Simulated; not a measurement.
System: hcp Zr. Method: PBEsol (PAW).

Settings: plane-wave cutoff 520 eV, 24×24×12 k mesh (along the axes of the cell as run), Fermi–Dirac smearing 0.035 eV (set by the program), scalar-relativistic PAW data made under PBE.

Cell (measured lattice):

```
Zr
1.0
    3.23220     0.00000     0.00000
   -1.61610     2.79917     0.00000
    0.00000     0.00000     5.14790
Zr
2
Direct
  0.66667   0.33333   0.75000
  0.33333   0.66667   0.25000
```

### Question
Give the computed Young modulus, Voigt–Reuss–Hill bulk modulus, polycrystal shear modulus (Hill average), elastic constant C44, elastic constant C11, elastic constant C12, elastic constant C13, elastic constant C33 and elastic constant C66.

### Answer

Young modulus: 87.3 GPa
Voigt–Reuss–Hill bulk modulus: 88.0 GPa
polycrystal shear modulus (Hill average): 32.7 GPa
elastic constant C44: 24.8 GPa
elastic constant C11: 135 GPa
elastic constant C12: 60.1 GPa
elastic constant C13: 61.8 GPa
elastic constant C33: 156 GPa
elastic constant C66: 37.4 GPa

Measured, for comparison: elastic constant C44 36.3 GPa, elastic constant C11 155 GPa, elastic constant C12 67.2 GPa, elastic constant C13 64.6 GPa, elastic constant C33 172 GPa (4 K, zero-point motion not removed; as tabulated in Clouet (2012), arXiv:1210.1082). Computed (rounded) less measured: elastic constant C44 -32 %, elastic constant C11 -13 %, elastic constant C12 -11 %, elastic constant C13 -4 %, elastic constant C33 -9 %.

Note: the cell isn't this level's own, so it is under some stress, which shifts stiffness and frequencies.

Elastic constants are with the ions relaxed.

The computed numbers hold no vibrational or temperature effects.
